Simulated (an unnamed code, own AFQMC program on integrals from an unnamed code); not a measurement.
# C₂H (doublet): quantum Monte Carlo beside coupled cluster as a free ligand, def2-TZVP, part 2 of 2

unnamed code, Gaussian basis, and an in-house AFQMC program on its integrals; all values are calculated; def2-TZVP, frozen cores.

## 13. CCSD(T) on UHF

Contents of in.yaml:

```yaml
crystal:
  periodic: [false, false, false]
  atoms:
    - {symbol: C, position_ang: [-1.252344, -1.353001, -0.254538]}
    - {symbol: C, position_ang: [-0.436932, -0.471141, -0.091086]}
    - {symbol: H, position_ang: [-1.976344, -2.135928, -0.399867]}
basis:
  gaussian: {orbitals: def2-TZVP}
magnetization: {spin_polarized: true, initial_magnetization: 1}
correlation: {method: ccsd_t, electrons: outside_noble_gas, hamiltonian_folder: ham}
```

Command:

```sh
dft run in.yaml --threads 2 --pin off --events-out ev --progress --plain --max-ram 34560MiB --backend cuda --devices 0, --max-vram 37GiB
```

The log of the run, cut to the lines that bear on the results:

```text
Functional definition: HF
  name "HF"
  cite "Fock, Z. Phys. 61, 126 (1930) doi:10.1007/BF01340294"
  parent pbe
[...]
442 factors; integrals over basis functions are off by at most 1.1e-3 eV
[...]
mean field -2072.94643986 eV, -76.1793765715 hartree, gradient 1.8e-6 eV, S^2 1.149326; 8 other end points of the search recorded, 0 dependent functions left out
determinant -2072.94643986 eV, -76.1793765715 hartree, with singles and doubles -2080.37666577 eV, -76.4524323372 hartree
determinant -2072.53675503 eV, -76.1643209316 hartree, with singles and doubles -2079.89722776 eV, -76.4348133150 hartree
determinant -2072.53671991 eV, -76.1643196409 hartree, with singles and doubles -2079.89730784 eV, -76.4348162582 hartree
determinant -2072.52928075 eV, -76.1640462568 hartree, with singles and doubles -2079.86256695 eV, -76.4335395538 hartree
[...]
determinant -2072.53671991 eV, -76.1643196409 hartree, with singles and doubles -2079.78273191 eV, -76.4306056703 hartree
determinant -2072.52928075 eV, -76.1640462568 hartree, with singles and doubles -2079.78594764 eV, -76.4307238461 hartree
determinant -2072.43136535 eV, -76.1604479323 hartree, with singles and doubles -2080.34994804 eV, -76.4514504788 hartree
determinant -2072.43132259 eV, -76.1604463608 hartree, with singles and doubles -2080.34995889 eV, -76.4514508772 hartree
2 core orbitals not correlated: weight in the atoms' cores, before any rotation towards them, 1.000 or more for the frozen orbitals, at most 0.000 for the correlated occupied ones
reference -2072.94643986 eV, -76.1793765715 hartree; 5, 4 occupied and 61, 62 virtual orbitals, 442 factors
second order -6.45265099 eV of doubles, -0.00000000 eV of singles
cycle   1  -7.41943188 eV  change    6.9e-7 eV  update   1.2e-6
perturbative correction -0.39671446 eV, -0.0145789876 hartree
Total energy: -2080.76258621 eV, -76.4666146516 hartree
```

Wall time 5.5 s (1 × NVIDIA H100 80GB HBM3 with 2 threads of AMD EPYC 7R13 (Zen 3), shared host); peak host memory 1.6 GiB.

From the report: ⟨S²⟩ of the determinant 1.149 (pure doublet: 0.75); correlation -7.8161 eV; T1 0.065; largest double amplitude 0.08.

This run also writes the integrals to the folder ham.

## 14. CCSDT(Q) on UHF

in.yaml: that of step 13 with these lines changed.

```diff
@@ -9,2 +9,2 @@
 magnetization: {spin_polarized: true, initial_magnetization: 1}
-correlation: {method: ccsd_t, electrons: outside_noble_gas, hamiltonian_folder: ham}
+correlation: {method: ccsdt_q, electrons: outside_noble_gas}
```

Launched as before.

The log of the run, cut to the lines that bear on the results:

```text
Functional definition: HF
  name "HF"
  cite "Fock, Z. Phys. 61, 126 (1930) doi:10.1007/BF01340294"
  parent pbe
[...]
820 factors; integrals over basis functions are off by at most 1.9e-7 eV
[...]
mean field -2072.94644331 eV, -76.1793766980 hartree, gradient 1.8e-6 eV, S^2 1.149325; 7 other end points of the search recorded, 0 dependent functions left out
determinant -2072.94644331 eV, -76.1793766980 hartree, with singles and doubles -2080.37667350 eV, -76.4524326212 hartree
determinant -2072.53675821 eV, -76.1643210484 hartree, with singles and doubles -2079.89723814 eV, -76.4348136965 hartree
determinant -2072.53672309 eV, -76.1643197577 hartree, with singles and doubles -2079.89731835 eV, -76.4348166442 hartree
determinant -2072.52928393 eV, -76.1640463735 hartree, with singles and doubles -2079.86257710 eV, -76.4335399270 hartree
[...]
determinant -2072.53672309 eV, -76.1643197577 hartree, with singles and doubles -2079.78272300 eV, -76.4306053429 hartree
determinant -2072.52928393 eV, -76.1640463735 hartree, with singles and doubles -2079.78593983 eV, -76.4307235591 hartree
determinant -2072.43136887 eV, -76.1604480616 hartree, with singles and doubles -2080.34994129 eV, -76.4514502305 hartree
determinant -2072.43132635 eV, -76.1604464989 hartree, with singles and doubles -2080.34995189 eV, -76.4514506200 hartree
2 core orbitals not correlated: weight in the atoms' cores, before any rotation towards them, 1.000 or more for the frozen orbitals, at most 0.000 for the correlated occupied ones
reference -2072.94644331 eV, -76.1793766980 hartree; 5, 4 occupied and 61, 62 virtual orbitals, 820 factors
second order -6.45265845 eV of doubles, -0.00000000 eV of singles
cycle   1  -6.72471442 eV  change   -2.7e-1 eV  update   1.1e-1
[...]
cycle  25  -7.85890681 eV  change    3.7e-7 eV  update   2.0e-7
perturbative correction -0.03286999 eV, -0.0012079498 hartree
Total energy: -2080.83822011 eV, -76.4693941461 hartree
```

Wall time 7.5 s (1 × NVIDIA H100 80GB HBM3 with 2 threads of AMD EPYC 7R13 (Zen 3), shared host); peak host memory 1.6 GiB.

From the report: ⟨S²⟩ of the determinant 1.149 (pure doublet: 0.75); correlation -7.8918 eV; T1 0.071; largest double amplitude 0.09.

## 15. CCSD(T) on UHF

in.yaml: that of step 14 with these lines changed.

```diff
@@ -7,4 +7,4 @@
 basis:
-  gaussian: {orbitals: def2-TZVP}
+  gaussian: {orbitals: def2-TZVPP}
 magnetization: {spin_polarized: true, initial_magnetization: 1}
-correlation: {method: ccsdt_q, electrons: outside_noble_gas}
+correlation: {method: ccsd_t, electrons: outside_noble_gas}
```

Launched as before.

The log of the run, cut to the lines that bear on the results:

```text
Functional definition: HF
  name "HF"
  cite "Fock, Z. Phys. 61, 126 (1930) doi:10.1007/BF01340294"
  parent pbe
[...]
463 factors; integrals over basis functions are off by at most 1.1e-3 eV
[...]
mean field -2072.95590652 eV, -76.1797244645 hartree, gradient 1.8e-6 eV, S^2 1.149704; 8 other end points of the search recorded, 0 dependent functions left out
determinant -2072.95590652 eV, -76.1797244645 hartree, with singles and doubles -2080.44974865 eV, -76.4551180832 hartree
determinant -2072.54604029 eV, -76.1646621587 hartree, with singles and doubles -2079.97165231 eV, -76.4375483668 hartree
determinant -2072.54600514 eV, -76.1646608668 hartree, with singles and doubles -2079.97173232 eV, -76.4375513071 hartree
determinant -2072.53856699 eV, -76.1643875198 hartree, with singles and doubles -2079.93628202 eV, -76.4362485328 hartree
[...]
determinant -2072.54600514 eV, -76.1646608668 hartree, with singles and doubles -2079.84518076 eV, -76.4329006233 hartree
determinant -2072.53856699 eV, -76.1643875198 hartree, with singles and doubles -2079.84838743 eV, -76.4330184661 hartree
determinant -2072.44059471 eV, -76.1607871051 hartree, with singles and doubles -2080.41096680 eV, -76.4536928768 hartree
determinant -2072.44055230 eV, -76.1607855463 hartree, with singles and doubles -2080.41097864 eV, -76.4536933117 hartree
2 core orbitals not correlated: weight in the atoms' cores, before any rotation towards them, 1.000 or more for the frozen orbitals, at most 0.000 for the correlated occupied ones
reference -2072.95590652 eV, -76.1797244645 hartree; 5, 4 occupied and 69, 70 virtual orbitals, 463 factors
second order -6.51377326 eV of doubles, -0.00000000 eV of singles
cycle   1  -7.47114256 eV  change    3.0e-7 eV  update   1.2e-6
perturbative correction -0.40016973 eV, -0.0147059663 hartree
Total energy: -2080.82721881 eV, -76.4689898559 hartree
```

Run time: 3.8 s. Hardware: 1 × NVIDIA H100 80GB HBM3 with 2 threads of AMD EPYC 7R13 (Zen 3), shared host; peak host memory 1.6 GiB.

From the report: ⟨S²⟩ of the determinant 1.150 (pure doublet: 0.75); correlation -7.8713 eV; T1 0.065; largest double amplitude 0.08.

## 16. CCSD(T) on UHF

in.yaml: that of step 15 with these lines changed.

```diff
@@ -7,3 +7,3 @@
 basis:
-  gaussian: {orbitals: def2-TZVPP}
+  gaussian: {orbitals: "def2-QZVPP.json"}
 magnetization: {spin_polarized: true, initial_magnetization: 1}
```

The command is unchanged.

The log of the run, cut to the lines that bear on the results:

```text
Functional definition: HF
  name "HF"
  cite "Fock, Z. Phys. 61, 126 (1930) doi:10.1007/BF01340294"
  parent pbe
[...]
866 factors; integrals over basis functions are off by at most 1.2e-3 eV
[...]
mean field -2073.03836861 eV, -76.1827548904 hartree, gradient 2.4e-6 eV, S^2 1.149564; 8 other end points of the search recorded, 0 dependent functions left out
determinant -2073.03836861 eV, -76.1827548904 hartree, with singles and doubles -2080.98301630 eV, -76.4747153082 hartree
determinant -2072.63298511 eV, -76.1678573216 hartree, with singles and doubles -2080.53993251 eV, -76.4584322791 hartree
determinant -2072.63293297 eV, -76.1678554056 hartree, with singles and doubles -2080.53981039 eV, -76.4584277912 hartree
determinant -2072.62573227 eV, -76.1675907846 hartree, with singles and doubles -2080.50870155 eV, -76.4572845625 hartree
[...]
determinant -2072.63293297 eV, -76.1678554056 hartree, with singles and doubles -2080.32066719 eV, -76.4503744271 hartree
determinant -2072.62573227 eV, -76.1675907846 hartree, with singles and doubles -2080.32383588 eV, -76.4504908743 hartree
determinant -2072.52555312 eV, -76.1639092689 hartree, with singles and doubles -2080.87251068 eV, -76.4706543015 hartree
determinant -2072.52549930 eV, -76.1639072912 hartree, with singles and doubles -2080.87250985 eV, -76.4706542711 hartree
2 core orbitals not correlated: weight in the atoms' cores, before any rotation towards them, 1.000 or more for the frozen orbitals, at most 0.000 for the correlated occupied ones
reference -2073.03836861 eV, -76.1827548904 hartree; 5, 4 occupied and 137, 138 virtual orbitals, 866 factors
second order -6.97210992 eV of doubles, -0.00000000 eV of singles
cycle   1  -7.85075825 eV  change   -3.5e-7 eV  update   1.9e-6
perturbative correction -0.43776537 eV, -0.0160875808 hartree
Total energy: -2081.32689223 eV, -76.4873525154 hartree
```

Run time: 7 s. Hardware: 1 × NVIDIA H100 80GB HBM3 with 2 threads of AMD EPYC 7R13 (Zen 3), shared host; peak host memory 1.6 GiB.

From the report: ⟨S²⟩ of the determinant 1.150 (pure doublet: 0.75); correlation -8.2885 eV; T1 0.066; largest double amplitude 0.06.

## 17. Phaseless AFQMC, CISD trial on UHF

It reads the integrals that the CCSD(T) run on this determinant wrote.

Command:

```sh
afqmc ham --method phaseless --trial cisd --walkers 3900 --populations 20 --least-time 60 --time-step 0.005 --steps-per-block 50 --equilibration-blocks 56 --max-blocks 4000 --target-error 0.00018 --factor-cut 1e-05 --start spin_pure --seed 1393 --release-times 0.24,0.51,0.99,1.62,2.4 --release-step 0.03 --release-every 3 --taylor-order 6
```

The log of the run:

```text
orbitals 66  electrons 5 4  factors 442 of 442
reference energy -76.17937657 Eh
CCSD correlation -0.27265925 Eh in 13 cycles, weight of the determinant in the CISD state 0.8136
energy of the start -76.427713 Eh
 block  time / (1/Eh)  mean weight  energy / Eh
     1     0.250  1.0001  -76.441526
     2     0.500  1.0002  -76.451454
     3     0.750  1.0003  -76.457587
     4     1.000  0.9999  -76.461791
     5     1.250  1.0000  -76.464126
     6     1.500  0.9998  -76.464594
     7     1.750  1.0000  -76.464379
     8     2.000  1.0000  -76.465733
     9     2.250  1.0003  -76.467138
    10     2.500  1.0000  -76.467335
    11     2.750  0.9999  -76.467866
    16     4.000  0.9997  -76.469956
    21     5.250  0.9997  -76.469231
    26     6.500  0.9999  -76.468236
    31     7.750  1.0000  -76.468301
    36     9.000  1.0000  -76.469158
    41    10.250  1.0000  -76.469689
    46    11.500  0.9997  -76.470582
    51    12.750  1.0001  -76.468448
    56    14.000  1.0001  -76.467056
    61    15.250  0.9999  -76.468875
    66    16.500  1.0000  -76.467203
    71    17.750  1.0005  -76.468861
    76    19.000  1.0003  -76.468495
    81    20.250  0.9999  -76.467804
    86    21.500  0.9996  -76.468470
    91    22.750  1.0000  -76.468743
    96    24.000  0.9999  -76.468181
   101    25.250  1.0000  -76.467050
   106    26.500  1.0003  -76.467516
   111    27.750  1.0007  -76.467069
   116    29.000  0.9997  -76.467245
   121    30.250  1.0006  -76.467572
   126    31.500  0.9997  -76.468664
   131    32.750  1.0000  -76.466321
   136    34.000  1.0001  -76.467819
   141    35.250  1.0002  -76.467852
   146    36.500  1.0002  -76.467930
   151    37.750  1.0001  -76.467232
   156    39.000  1.0006  -76.467423
   161    40.250  0.9999  -76.469992
   166    41.500  1.0002  -76.465848
   171    42.750  0.9996  -76.468412
   176    44.000  0.9997  -76.468882
   181    45.250  1.0002  -76.467773
   186    46.500  0.9999  -76.467246
   191    47.750  1.0005  -76.467278
   196    49.000  0.9998  -76.468314
   201    50.250  1.0000  -76.467757
   206    51.500  1.0004  -76.468040
error from the spread of 20 populations
released: time / (1/Eh)  energy / Eh  error  mean overlap
  0.24  -76.468517  0.000161  0.9962
  0.51  -76.468834  0.000116  0.9926
  0.99  -76.469270  0.000123  0.9881
  1.62  -76.469234  0.000184  0.9877
  2.40  -76.469562  0.000169  0.9808
energy -76.467684 +/- 0.000179 Eh
```

Energy -2080.7917 ± 0.0049 eV. Caveats: constraint bias not in the error.

## 18. Phaseless AFQMC, single-determinant trial on UHF

It reads the integrals that the CCSD(T) run on this determinant wrote.

Command:

```sh
afqmc ham --method phaseless --trial hf --walkers 3900 --populations 20 --least-time 40 --time-step 0.005 --steps-per-block 20 --equilibration-blocks 224 --max-blocks 4000 --target-error 0.0009000000000000001 --factor-cut 1e-05 --start spin_pure --seed 7493 --taylor-order 6
```

The log of the run:

```text
orbitals 66  electrons 5 4  factors 442 of 442
reference energy -76.17937657 Eh
CCSD correlation -0.27265925 Eh in 13 cycles, weight of the determinant in the CISD state 0.8136
energy of the start -76.192547 Eh
 block  time / (1/Eh)  mean weight  energy / Eh
     1     0.100  1.0014  -76.266018
     2     0.200  1.0023  -76.314285
     3     0.300  1.0019  -76.350422
     4     0.400  1.0019  -76.375225
     5     0.500  1.0016  -76.393273
     6     0.600  1.0009  -76.405713
     7     0.700  1.0010  -76.416733
     8     0.800  1.0008  -76.427229
     9     0.900  1.0006  -76.436539
    10     1.000  1.0006  -76.443385
    17     1.700  1.0004  -76.466693
    25     2.500  1.0002  -76.463694
    33     3.300  1.0001  -76.471848
    41     4.100  1.0002  -76.474305
    49     4.900  0.9995  -76.466153
    57     5.700  1.0004  -76.467679
    65     6.500  0.9998  -76.465763
    73     7.300  0.9999  -76.471932
    81     8.100  0.9999  -76.471695
    89     8.900  0.9998  -76.473526
    97     9.700  1.0001  -76.471615
   105    10.500  1.0002  -76.472100
   113    11.300  1.0001  -76.473550
   121    12.100  1.0000  -76.467786
   129    12.900  0.9998  -76.462314
   137    13.700  1.0001  -76.464146
   145    14.500  1.0000  -76.466024
   153    15.300  1.0007  -76.468797
   161    16.100  1.0002  -76.472194
   169    16.900  1.0001  -76.462009
   177    17.700  1.0000  -76.465464
   185    18.500  1.0000  -76.467903
   193    19.300  1.0003  -76.474866
   201    20.100  0.9999  -76.468123
   209    20.900  0.9996  -76.474023
   217    21.700  1.0001  -76.469131
   225    22.500  1.0001  -76.474546
   233    23.300  1.0002  -76.472138
   241    24.100  1.0000  -76.467772
   249    24.900  1.0001  -76.461102
   257    25.700  0.9996  -76.467302
   265    26.500  1.0002  -76.468729
   273    27.300  0.9996  -76.462696
   281    28.100  0.9999  -76.459650
   289    28.900  1.0000  -76.466756
   297    29.700  0.9998  -76.472742
   305    30.500  0.9999  -76.468714
   313    31.300  1.0004  -76.474524
   321    32.100  0.9999  -76.482382
   329    32.900  0.9997  -76.473078
   337    33.700  1.0002  -76.466062
   345    34.500  1.0000  -76.466510
   353    35.300  0.9999  -76.471032
error from the spread of 20 populations
energy -76.469133 +/- 0.000874 Eh
```

Energy -2080.8311 ± 0.0238 eV. Caveats: constraint bias not in the error.

## 19. Free-projection AFQMC, CISD trial on UHF

It reads the integrals that the CCSD(T) run on this determinant wrote.

Command:

```sh
afqmc ham --method free --trial cisd --walkers 3900 --time-step 0.03 --max-blocks 4000 --target-error 0.00036 --factor-cut 1e-05 --seed 4558 --times 0,0.3,0.6,1.2,1.8,2.4,3.6,4.8,6 --taylor-order 8
```

The log of the run:

```text
orbitals 66  electrons 5 4  factors 442 of 442
reference energy -76.17937657 Eh
CCSD correlation -0.27265925 Eh in 13 cycles, weight of the determinant in the CISD state 0.8136
repeat  energy at the last time / Eh  error
    10  -76.467251  0.001972
    20  -76.468008  0.001098
    30  -76.468484  0.000794
    40  -76.468875  0.000652
    50  -76.468713  0.000550
time / (1/Eh)  energy / Eh  error  mean overlap
  0.00  -76.452026  0.000052  1.2291
  0.30  -76.462528  0.000057  1.2286
  0.60  -76.465838  0.000075  1.2280
  1.20  -76.467721  0.000087  1.2332
  1.80  -76.468497  0.000122  1.2401
  2.40  -76.469097  0.000137  1.2417
  3.60  -76.469567  0.000193  1.2419
  4.80  -76.469596  0.000297  1.2535
  6.00  -76.468660  0.000495  1.2749
energy -76.468660 +/- 0.000495 Eh
```

Hardware: 1 × NVIDIA H100 80GB HBM3 with 4 threads of AMD EPYC 7R13 (Zen 3), shared host.

Energy -2080.8182 ± 0.0135 eV. Caveats: remainder of the start not in the error; start is not spin pure.

## 20. All levels side by side

On the ROHF determinant, counted from CCSDT(Q) (a yardstick, not exact):

| level | energy (eV) | from CCSDT(Q) (kcal/mol) | statistical error (kcal/mol) |
| --- | --- | --- | --- |
| HF | -2072.4973 | +192.35 |  |
| MP2 | -2079.9458 | +20.58 |  |
| CCSD | -2080.3670 | +10.87 |  |
| CCSD(T) | -2080.7912 | +1.09 |  |
| CCSDT(Q) | -2080.8383 | 0.00 |  |
| Phaseless AFQMC, CISD trial, step 0.005, 3900 walkers | -2080.7665 | +1.66 | 0.09 |
| Phaseless AFQMC, single-determinant trial, step 0.005, 3900 walkers | -2080.5325 | +7.05 | 0.56 |
| Free-projection AFQMC, CISD trial, step 0.03, 3900 walkers | -2080.8512 | -0.30 | 0.23 |

On the UHF determinant, counted from CCSDT(Q) (a yardstick, not exact):

| level | energy (eV) | from CCSDT(Q) (kcal/mol) | statistical error (kcal/mol) |
| --- | --- | --- | --- |
| HF | -2072.9464 | +181.99 |  |
| MP2 | -2079.3991 | +33.19 |  |
| CCSD | -2080.3659 | +10.89 |  |
| CCSD(T) | -2080.7626 | +1.74 |  |
| CCSDT(Q) | -2080.8382 | 0.00 |  |
| Phaseless AFQMC, CISD trial, step 0.005, 3900 walkers | -2080.7917 | +1.07 | 0.11 |
| Phaseless AFQMC, single-determinant trial, step 0.005, 3900 walkers | -2080.8311 | +0.16 | 0.55 |
| Free-projection AFQMC, CISD trial, step 0.03, 3900 walkers | -2080.8182 | +0.46 | 0.31 |

The functionals' totals stand on their own zeros and serve differences with other points: PBE -2082.553 eV; r2SCAN -2084.115 eV; PBE0 -2082.646 eV; B3LYP -2085.447 eV; wB97M-V -2084.483 eV; B2PLYP -2083.552 eV.

## 21. Outcome

The summary covers parts 1 to 2.

| quantity | value |
| --- | --- |
| CCSD(T) on ROHF from CCSDT(Q) | +1.09 kcal/mol |
| Phaseless AFQMC, CISD trial on ROHF from CCSDT(Q) | +1.66 ± 0.09 kcal/mol |
| Phaseless AFQMC, single-determinant trial on ROHF from CCSDT(Q) | +7.05 ± 0.56 kcal/mol |
| Free-projection AFQMC, CISD trial on ROHF from CCSDT(Q) | -0.30 ± 0.23 kcal/mol |
| CCSD(T) on UHF from CCSDT(Q) | +1.74 kcal/mol |
| Phaseless AFQMC, CISD trial on UHF from CCSDT(Q) | +1.07 ± 0.11 kcal/mol |
| Phaseless AFQMC, single-determinant trial on UHF from CCSDT(Q) | +0.16 ± 0.55 kcal/mol |
| Free-projection AFQMC, CISD trial on UHF from CCSDT(Q) | +0.46 ± 0.31 kcal/mol |

What this shows: On ROHF the phaseless walk with the CISD trial lies +1.66 kcal/mol from CCSDT(Q), 18 times its error bar. A single-determinant trial moves the result by +5.39 kcal/mol. Free projection has no constraint; at the last time it gives -0.30 ± 0.23 kcal/mol. On UHF the phaseless walk with the CISD trial lies +1.07 kcal/mol from CCSDT(Q), 10 times its error bar. Free projection has no constraint; at the last time it gives +0.46 ± 0.31 kcal/mol, and from a start that isn't spin pure other spins can mix in. Error bars are statistical and leave out the constraint, the time step and what remains of the start.
